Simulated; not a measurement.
# BH− (doublet): correlated methods under varied settings at distance B1–H2 = 2.354 Å, part 3 of 3

Gaussian basis; the settings change from run to run. Earlier steps stand in the parts before.

## Step 8: MRCISD+Q(5,5)/def2-mTZVP

The input, in.yaml:

```yaml
crystal:
  periodic: [false, false, false]
  atoms:
    - {symbol: B, position_ang: [0.000000, 0.000000, 0.000000]}
    - {symbol: H, position_ang: [0.000000, 0.000000, 2.354000]}
basis:
  gaussian: {orbitals: def2-mTZVP}
total_charge: -1
magnetization: {spin_polarized: false, initial_magnetization: 1}
correlation: {method: fic_mrcisd_q, electrons: outside_noble_gas, active_space: {window: {electrons: 5, orbitals: 5}}}
accuracy: high
```

The run is started by

```sh
$ dft run in.yaml --threads 1 --pin off --events-out ev --progress --plain --max-ram 2393MiB
```

Standard output (excerpt; [...] marks lines left out):

```text
Functional definition: HF
  name "HF"
  cite "Fock, Z. Phys. 61, 126 (1930) doi:10.1007/BF01340294"
  parent pbe
[...]
375 factors; integrals over basis functions are off by at most 4.4e-9 eV
[...]
mean field -681.32295917 eV, -25.0381569323 hartree, gradient 1.1e-8 eV, S^2 0.750000; 5 other end points of the search recorded, 0 dependent functions left out
[...]
contracted CI cycle  10: correlation -1.21693307 eV, -0.0447214654 hartree, residual 1.99e-4 eV
contracted CI cycle  11: correlation -1.21693307 eV, -0.0447214654 hartree, residual 6.53e-5 eV
contracted CI cycle  12: correlation -1.21693307 eV, -0.0447214654 hartree, residual 2.01e-5 eV
contracted CI cycle  13: correlation -1.21693307 eV, -0.0447214654 hartree, residual 6.43e-6 eV
state -682.51737468 eV, -25.0820508925 hartree; corrected -683.77959978 eV, -25.1284368094 hartree
Total energy: -683.77959978 eV, -25.1284368094 hartree
```

It took 0.57 s on 1 thread of Arm Neoverse V2, shared host.

From the report: 24 determinants; active occupations 1.94, 1.89, 1.00, 0.10, 0.06.

## Step 9: HF/aug-cc-pVDZ

The input, in.yaml:

```yaml
crystal:
  periodic: [false, false, false]
  atoms:
    - {symbol: B, position_ang: [0.000000, 0.000000, 0.000000]}
    - {symbol: H, position_ang: [0.000000, 0.000000, 2.354000]}
basis:
  gaussian: {orbitals: aug-cc-pVDZ}
total_charge: -1
magnetization: {spin_polarized: true, initial_magnetization: 1}
hamiltonian: {xc: hf}
accuracy: high
output: {forces: true, orbitals: {seedname: orbitals}}
```

The command is unchanged.

Standard output (excerpt; [...] marks lines left out):

```text
Functional definition: HF
  name "HF"
  cite "Fock, Z. Phys. 61, 126 (1930) doi:10.1007/BF01340294"
  parent pbe
[...]
560 factors; integrals over basis functions are off by at most 2.7e-9 eV
[...]
mean field -681.56229096 eV, -25.0469522132 hartree, gradient 2.2e-8 eV, S^2 0.849921; 10 other end points of the search recorded, 0 dependent functions left out
[...]
reference -681.56229096 eV, -25.0469522132 hartree; 4, 3 occupied and 28, 29 virtual orbitals, 560 factors
Total energy: -681.56229096 eV, -25.0469522132 hartree
Atom 0 at     0.000000     0.000000     0.000000 Å, force    -0.000000    -0.000000     0.920728 eV/Å
Atom 1 at     0.000000     0.000000     2.354000 Å, force     0.000000     0.000000    -0.920728 eV/Å
Dipole moment:     0.000000    -0.000000    -0.942102 e Å
```

It took 0.57 s on 1 thread of Arm Neoverse V2, shared host.

From the report: ⟨S²⟩ of the determinant 0.850 (pure doublet: 0.75).

## Step 10: CCSDT on ROHF/cc-pVTZ

The input, in.yaml:

```yaml
crystal:
  periodic: [false, false, false]
  atoms:
    - {symbol: B, position_ang: [0.000000, 0.000000, 0.000000]}
    - {symbol: H, position_ang: [0.000000, 0.000000, 2.354000]}
basis:
  gaussian: {orbitals: cc-pVTZ}
total_charge: -1
magnetization: {spin_polarized: false, initial_magnetization: 1}
correlation: {method: ccsdt, electrons: outside_noble_gas}
output: {forces: true}
```

The command is unchanged.

Standard output (excerpt; [...] marks lines left out):

```text
Functional definition: HF
  name "HF"
  cite "Fock, Z. Phys. 61, 126 (1930) doi:10.1007/BF01340294"
  parent pbe
[...]
466 factors; integrals over basis functions are off by at most 1.2e-7 eV
[...]
mean field -681.30362223 eV, -25.0374463128 hartree, gradient 1.3e-6 eV, S^2 0.750000; 6 other end points of the search recorded, 0 dependent functions left out
[...]
second order -2.22920313 eV of doubles, -0.06280078 eV of singles
cycle   1  -2.74413894 eV  change   -4.5e-1 eV  update   8.8e-2
[...]
cycle  21  -3.23645960 eV  change    2.0e-7 eV  update   2.3e-7
[...]
Total energy: -684.54008183 eV, -25.1563840092 hartree
Atom 0 at     0.000000     0.000000     0.000000 Å, force    -0.000000    -0.000000     1.274620 eV/Å
Atom 1 at     0.000000     0.000000     2.354000 Å, force     0.000000     0.000000    -1.274620 eV/Å
Dipole moment:     0.000000    -0.000000    -0.591651 e Å
```

Wall time 29 s (1 thread of Arm Neoverse V2, shared host); peak memory 0.4 GiB.

From the report: correlation -3.2365 eV; T1 0.048; largest double amplitude 0.16.

## Step 11: All runs side by side

Where basis and cores are those of an earlier FCI/aug-cc-pVDZ run (-684.5751 eV), and the state is the same kind, the miss against it is given. † marks a result that the program doubts.

| level | correlated | functions | energy (eV) | from FCI (meV) | time |
| --- | --- | --- | --- | --- | --- |
| MRCISD+Q(relaxed)(1,2)/def2-SVPD † | outside noble gas | 28 | -683.4340 |  | 0.66 s |
| CASSCF(3,7)/aug-cc-pVDZ (mean of several states) |  | 32 | -682.2505 |  | 3.8 s |
| BCCD(T) on UHF/aug-cc-pVDZ | outside noble gas | 32 | -684.5206 | 54.4 | 0.93 s |
| CCSD/6-31G (on PBE orbitals) | valence | 11 | -681.9311 |  | 0.75 s |
| CCSDT(Q)/B/aug-cc-pVDZ (on PBE orbitals) | outside noble gas | 32 | -684.5530 | 22.1 | 18 s |
| MRCISD+Q(relaxed)(5,7)/def2-mTZVP (mean of several states, beside a point charge) | all | 22 | -681.6722 |  | 15 s |
| MRCISD+Q(5,5)/def2-mTZVP | outside noble gas | 22 | -683.7796 |  | 0.57 s |
| HF/aug-cc-pVDZ |  | 32 | -681.5623 | 3012.8 | 0.57 s |
| CCSDT on ROHF/cc-pVTZ | outside noble gas | 44 | -684.5401 |  | 29 s |

## Step 12: Results

What follows sums up all 3 parts.

```
quantity                             value
    runs                                 9
quickest  MRCISD+Q(5,5)/def2-mTZVP, 0.57 s
 slowest       CCSDT on ROHF/cc-pVTZ, 29 s
```

In words: Total energies in different bases, with other cores or another treatment of relativity can't be set against each other. CCSDT on ROHF/cc-pVTZ took 50 times as long as MRCISD+Q(5,5)/def2-mTZVP; the jobs differ in more than the method. Among the correlated runs with a miss given, it spans +22 to +54 meV. Hartree-Fock, CASSCF and CASCI lack dynamic correlation by design. Cores frozen from Kohn-Sham orbitals shift the total energy.
